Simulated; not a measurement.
In DFT-PBEsol with PAW potentials, SrTiO3 in the cubic perovskite structure (Pm-3m) relaxes to a = 3.891 Å. Sr has 12 nearest neighbours from 2.75 Å (cuboctahedral); Ti has 6 nearest neighbours from 1.95 Å (octahedral). Its formation energy from the elements is -3.21 eV/atom, with no fitted shifts.

It is gapped at this level: 1.85 eV (indirect). The valence maximum lies at R and the conduction minimum at Γ. The screened hybrid HSE06 puts the gap at 3.35 eV. Gap from PBEsol with spin–orbit coupling: 1.84 eV.

An equation-of-state fit gives a bulk modulus of 186 GPa. The relaxed-ion elastic constants in GPa are C11 = 350, C12 = 104, C44 = 114. The elastic constants imply a Debye temperature near 692 K. Perturbation theory gives ε∞ = 6.31. Born charges are Sr +2.56, Ti +7.30, O -3.29 e.

Measured, for comparison: gap (eV) 3.59 [indirect; static lattice; as given in Anna Miglio, Véronique Brousseau-Couture, Emile Godbout et al., npj Computational Materials (2020), arXiv:2011.12765] against 1.85 (1.84 with spin–orbit coupling); HSE06 3.35; a (Å) 3.890 [0 K or low temperature; 0 K; as given in D. I. Bilc, R. Orlando, R. Shaltaf et al., Physical Review B (2008), arXiv:0805.0753] against 3.891; ε∞ 5.20 [temperature not stated; as given in Aleksandr Pishtshev, Physica B Condensed Matter (2010), arXiv:1006.0353] against 6.31. The calculation is for a static lattice.

The cell was relaxed with PBEsol under the symmetry of its start. No spin polarisation was allowed. The references are the lowest solids computed at this level, not always the standard phases (solids in place of the gases). Scalar-relativistic: spin–orbit coupling is off unless named, which matters more the heavier the elements.

Potentials: the later of the program's two PAW sets.
